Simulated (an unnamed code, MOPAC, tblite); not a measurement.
Ladder of methods for the band gap of litharge SnO

Reference value: 0.7 eV (measured, temperature not stated, no zero-point or thermal correction; as tabulated in Waroquiers et al. (2013), arXiv:1302.6756).

```json
[
 {"level (code)": "GFN1-xTB (tblite)", "value (eV)": "1.80", "cell (Å³/atom)": "12.82"},
 {"level (code)": "PM6 semi-empirical Hartree-Fock (MOPAC)", "value (eV)": "6.36", "cell (Å³/atom)": "27.58"},
 {"level (code)": "PM7 semi-empirical Hartree-Fock (MOPAC)", "value (eV)": "9.40", "cell (Å³/atom)": "20.31"},
 {"level (code)": "LDA+SOC (unnamed code)", "value (eV)": "0.13 (indirect)", "cell (Å³/atom)": "17.46"},
 {"level (code)": "PBE+SOC (unnamed code)", "value (eV)": "(withheld)", "cell (Å³/atom)": "17.46"},
 {"level (code)": "PBEsol+SOC (unnamed code)", "value (eV)": "0.03 (indirect)", "cell (Å³/atom)": "17.46"},
 {"level (code)": "r²SCAN+SOC (unnamed code)", "value (eV)": "0.18 (indirect)", "cell (Å³/atom)": "17.46"},
 {"level (code)": "HSE06+SOC (unnamed code)", "value (eV)": "(withheld)", "cell (Å³/atom)": "17.46"}
]
```

Task: What belongs in the gaps?

Result: 
- PBE+SOC (unnamed code), value (eV): 0.05 (indirect)
- HSE06+SOC (unnamed code), value (eV): 0.41 (indirect)

Differences against the reference: GFN1-xTB +1.10 eV, PM6 semi-empirical Hartree-Fock (MOPAC) +5.66 eV, PM7 semi-empirical Hartree-Fock (MOPAC) +8.70 eV, LDA+SOC -0.57 eV, PBE+SOC -0.65 eV, PBEsol+SOC -0.67 eV, r²SCAN+SOC -0.52 eV, HSE06+SOC -0.29 eV.

Leaving aside GFN1-xTB (doubt noted below), PM6 semi-empirical Hartree-Fock (MOPAC) (doubt noted below), PM7 semi-empirical Hartree-Fock (MOPAC) (doubt noted below): Closest of the ranked levels: HSE06+SOC (-0.29 eV). Once the reference is moved by up to 0.15 eV (a margin picked here for doubts on the reference and the settings, and for temperature and zero-point motion) and values within 0.03 eV count as equal, the farthest can be PBEsol+SOC (-0.67 eV) or PBE+SOC (-0.65 eV). All 5 levels lie below the reference.

Semilocal Kohn–Sham gaps run low as a rule, and all computed gaps are for a static lattice, while measured ones hold electron–phonon shifts unless said otherwise. Spin–orbit coupling is included only where a level's name says +SOC; with heavier elements it mostly lowers gaps and can invert bands.  GFN1-xTB, PM6 semi-empirical Hartree-Fock (MOPAC), PM7 semi-empirical Hartree-Fock (MOPAC): the gap is read on the k mesh or supercell of the run alone and can be too large. GFN1-xTB, PM6 semi-empirical Hartree-Fock (MOPAC): the cell moved over 20 % in volume from its start. GFN1-xTB, PM6 semi-empirical Hartree-Fock (MOPAC), PM7 semi-empirical Hartree-Fock (MOPAC): the method was fitted mainly to molecules. PM6 semi-empirical Hartree-Fock (MOPAC), PM7 semi-empirical Hartree-Fock (MOPAC): gaps of these semi-empirical methods are Hartree–Fock-like level differences, and their formation enthalpies are fitted 298 K values. Values are at the measured cell; GFN1-xTB at the level's own relaxed cell; PM6 semi-empirical Hartree-Fock (MOPAC) at the level's own relaxed cell; PM7 semi-empirical Hartree-Fock (MOPAC) at the level's own equilibrium cell. Cutoffs and k meshes differ between the levels. The unnamed code's density-functional and Hartree–Fock values are scalar-relativistic unless marked +SOC, with PAW data made under PBE.

Differences are worked out from the printed values.
